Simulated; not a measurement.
# CHSi+ (triplet): inputs that go wrong

3 inputs are run for CHSi+ (triplet) as typed; the log has to tell whether the result can be used and what must change.

Computed with an electronic-structure code, Gaussian basis. Level: the settings change from run to run.

14 further runs of the same task are left out: 6 that didn't finish, 8 set aside as unsound or not needed.

## 1. The geometry

The geometry is a PBE0/def2-TZVP stationary point (not a proven minimum) of the parent state, kept for this charge and spin.

3 atoms, charge 1, spin multiplicity 3.

Atoms are counted from 1 here; the program's logs count them from 0.

Bond lengths: Si1–C2 1.726 Å, Si1–H3 1.500 Å. Angles: C2–Si1–H3 180.0°.

## 2. Input 1

The input, in.yaml:

```yaml
crystal:
  periodic: [false, false, false]
  atoms:
    - {symbol: Si, position_ang: [0.000000, 0.000000, 0.075579]}
    - {symbol: C, position_ang: [0.000000, 0.000000, -1.650691]}
    - {symbol: H, position_ang: [0.000000, 0.000000, 1.575112]}
basis:
  gaussian: {orbitals: def2-mTZVP}
total_charge: 1
magnetization: {spin_polarized: false, initial_magnetization: 2}
correlation: {method: sc_nevpt2, electrons: outside_noble_gas}
scf: {omitted_lower_state_checks: [cluster_reference]}
output: {forces: true}
```

The run is started by

```console
> dft run in.yaml --threads 1 --pin off --events-out ev --progress --plain --max-ram 2393MiB
```

Output:

```text
Error: this correlation method needs an active space: name one as the reference
```

It took 0.03 s on 1 thread of Intel Xeon Platinum 8259CL at 2.50GHz, shared host.

**Diagnosis.** The run was refused. This method needs an active space and has none. To mend it, add an active_space block.

## 3. Input 2

The input, in.yaml:

```yaml
crystal:
  periodic: [false, false, false]
  atoms:
    - {symbol: Si, position_ang: [0.000000, 0.000000, 0.075579]}
    - {symbol: C, position_ang: [0.000000, 0.000000, -1.650691]}
    - {symbol: H, position_ang: [0.000000, 0.000000, 1.575112]}
basis:
  gaussian: {orbitals: def2-SVPD}
total_charge: 1
magnetization: {spin_polarized: false, initial_magnetization: 2}
correlation: {active_space: {window: {electrons: 4, orbitals: 4}, states: [{multiplicity: 3, weights: [1, 1]}], root: 5}}
scf: {omitted_lower_state_checks: [cluster_reference]}
```

The command is unchanged.

Output:

```text
Error: the active space averages no state 5, counted from zero
```

It took 0.03 s on 1 thread of Intel Xeon Platinum 8259CL at 2.50GHz, shared host.

Diagnosis: The run was refused. The root asked for lies beyond the states averaged. Fix: average more states or name a lower root.

## 4. Input 3

The input, in.yaml:

```yaml
crystal:
  periodic: [false, false, false]
  atoms:
    - {symbol: Si, position_ang: [0.000000, 0.000000, 0.075579]}
    - {symbol: C, position_ang: [0.000000, 0.000000, -1.650691]}
    - {symbol: H, position_ang: [0.000000, 0.000000, 1.575112]}
basis:
  gaussian: {orbitals: cc-pVDZ}
total_charge: 1
magnetization: {spin_polarized: false, initial_magnetization: 2}
correlation: {method: ccsd_t, frozen_orbitals: {Si: 0}}
```

Same command.

Output:

```text
Functional definition: HF
  name "HF"
  cite "Fock, Z. Phys. 61, 126 (1930) doi:10.1007/BF01340294"
  parent pbe
  exchange = exact_x
  correlation = 0
Error: "frozen_orbitals" has no count for C
```

Wall time 0.06 s (1 thread of Intel Xeon Platinum 8259CL at 2.50GHz, shared host).

**Diagnosis.** The run was refused. The frozen-orbital counts are incomplete or too large. To mend it, leave frozen_orbitals out, or give each element a count that its core has.

## 5. How the runs ended

```csv
input,level,ended,cause,time
1,'sc_nevpt2'/def2-mTZVP,refused,this method needs an active space and has none,0.03 s
2,"CASSCF(4,4)/def2-SVPD",refused,the root asked for lies beyond the states averaged,0.03 s
3,CCSD(T) on ROHF/cc-pVDZ,refused,the frozen-orbital counts are incomplete or too large,0.06 s
```

3 refused.
